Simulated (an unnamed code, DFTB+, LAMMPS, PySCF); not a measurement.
# Ladder of methods for the cohesive energy of diamond-structure Si

Reference value: 4.68 ± 0.08 eV/atom (measured, from 0 K enthalpies of formation; zero-point vibration energy (9/8 kB θD) added; as tabulated in Csonka et al. (2009), arXiv:0903.4037).

Problem. What do Stillinger–Weber Si.sw, DFTB cp2k-nonscc-sid, LDA, PBE, r²SCAN, PBE0, Hartree–Fock give, and how far is each from the reference?

Solution. 
| level (code) | value (eV/atom) | cell (Å³/atom) | error (eV/atom) |
|---|---|---|---|
| Stillinger–Weber Si.sw (LAMMPS) | 4.34 | 20.02 | -0.34 |
| DFTB cp2k-nonscc-sid (DFTB+) | 5.11 | 19.59 | +0.43 |
| LDA (unnamed code) | 5.29 | 19.70 | +0.61 |
| PBE (PySCF) | 4.47 ± 0.07 | 20.50 | -0.21 |
| r²SCAN (unnamed code) | 4.67 | 20.17 | -0.01 |
| PBE0 (unnamed code) | 4.57 | 20.08 | -0.11 |
| Hartree–Fock (PySCF) | 3.05 ± 0.1 | 20.63 | -1.63 |

Leaving aside Stillinger–Weber Si.sw, DFTB cp2k-nonscc-sid, which can be fitted to such values or carry a doubt: Of these levels r²SCAN (-0.01 eV/atom) comes nearest. Hartree–Fock (-1.63 eV/atom) misses by most. Within 0.5 eV/atom: PBE, r²SCAN, PBE0. The lowest first-principles rung that does so: DFT without exact exchange (PBE, r²SCAN).

A ± on a computed value is a rough bar: the spread of its extrapolation, a floor set from checks against published values, or a statistical error. DFTB cp2k-nonscc-sid: the free atoms are run in the same model without spin. DFTB cp2k-nonscc-sid: this tight-binding set is not self-consistent in the charges. Each level is taken at its own relaxed cell. Cutoffs and k meshes differ between the levels. The unnamed code's density-functional and Hartree–Fock values are scalar-relativistic unless marked +SOC, with PAW data made under PBE.

Empirical potentials (Stillinger–Weber Si.sw) are fitted to chosen data, which need not cover the solid at hand: agreement can be built in, and what lay outside the fit can be far off.

Differences are worked out from the printed values.

The unnamed code is a program for electronic structure.
